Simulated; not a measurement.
According to plane-wave PAW PBE+D3(BJ), MoSe2 in the hexagonal phase (P6_3/mmc; Se on 4f, Mo on 2c) relaxes to a = 3.277 Å, c = 12.735 Å. Se has 3 nearest neighbours from 2.53 Å (trigonal pyramidal); Mo has 6 nearest neighbours from 2.53 Å (trigonal prismatic). Against the elements it lies at -0.68 eV/atom, with no fitted shifts.

The Kohn–Sham gap is 0.74 eV (indirect). The valence maximum lies at Γ and the conduction minimum on the K–Γ line, 45 % of the way from K (6 equivalent valleys). HSE06 on the same cell gives 1.21 eV. Gap from PBE+D3(BJ) with spin–orbit coupling: 0.73 eV. Electrons at the band edge weigh 0.47, 0.47, 0.67 mₑ (principal values). The hole mass is 0.75, 0.75, 1.6 mₑ (principal values).

The bulk modulus is 45.4 GPa. The relaxed-ion elastic constants in GPa are C11 = 185, C12 = 40.9, C13 = 13.0, C33 = 64.5, C44 = 22.1. The elastic constants imply a Debye temperature near 293 K. Perturbation theory gives ε∞ = 17.0 (xx = yy), 8.87 (zz). Letting the ions move raises it to ε0 = 17.6 (xx = yy), 9.01 (zz). Born charges are Se +0.78, Mo -1.56 e. The phonon dispersion is stable (no imaginary branch). Without the LO–TO term the highest mode at Γ lies at 350 cm⁻¹. Bader charges are Se -0.48, Mo +0.96 e.

Measured, for comparison: gap (eV) 1.09 [bulk 2H; room temperature; as given in Carlos M. O. Bastos, Rafael Besse, Juarez L. F. Da Silva et al., Physical Review Materials (2019), arXiv:1903.08112] against 0.74 (0.73 with spin–orbit coupling); HSE06 1.21; a (Å) 3.289 [room temperature; 300 K; as given in arXiv:1605.07067] against 3.277; c (Å) 12.927 [room temperature; 300 K; as given in arXiv:1605.07067] against 12.735. The calculation is for a static lattice.

Symmetry was held in the PBE+D3(BJ) relaxation. No spin polarisation was allowed. The references are the lowest solids computed at this level, not always the standard phases. Scalar-relativistic: spin–orbit coupling is off unless named, which matters more the heavier the elements.

Potentials: the later of the program's two PAW sets.
